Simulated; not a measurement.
Data sheet: Co (DFT)

Co:
```
Co
1.0
    2.45611     0.00000     0.00000
   -1.22806     2.12705     0.00000
    0.00000     0.00000     3.96819
Co
2
Direct
  0.66667   0.33333   0.25000
  0.33333   0.66667   0.75000
```
The run started spin-polarised and ended ferromagnetic.

Space group P6_3/mmc (No. 194), hcp (Mg type); conventional cell a = b = 2.456 Å, c = 3.968 Å, α = β = 90.00°, γ = 120.00°.

Method: PBEsol (plane waves, PAW). Structure relaxed to zero pressure with the same functional. Other levels are named where they apply.

Cell and energy:

```json
{
 "volume_per_atom": "10.37 Å³",
 "density": "9.44 g/cm³"
}
```

Electronic structure:

```json
{
  "electronic_character": "metallic (no gap)",
  "Density of states at the Fermi level": "0.82 states/eV per atom (mean over ±0.08 eV)"
}
```

Magnetism:

```json
{
 "magnetic_order": "ferromagnetic",
 "net_moment": "1.57 μB per atom"
}
```

Measured values beside these (the calculation is for a static lattice, so differences also hold thermal and zero-point effects unless the basis says static lattice):

| quantity | measured | PBEsol | basis and source |
|---|---|---|---|
| V (Å³/atom) | 10.96 | 10.37 | static lattice; 0 K; as given in K. Lejaeghere, V. Van Speybroeck, G. Van Oost et al., Critical reviews in solid state and materials sciences (2013), arXiv:1204.2733 |

Symmetry was held in the PBEsol relaxation. Magnetic state: ferromagnetic, chosen from 5 collinear starts compared on coarse meshes (ties went to the first, and starts can fall back to one state), not a proven ground state. Textbook magnetic order: ferromagnetic. Axis ratios of metals converge slowly with the k-mesh, so a and c are less sure than the volume.

Potentials: the later of the program's two PAW sets.
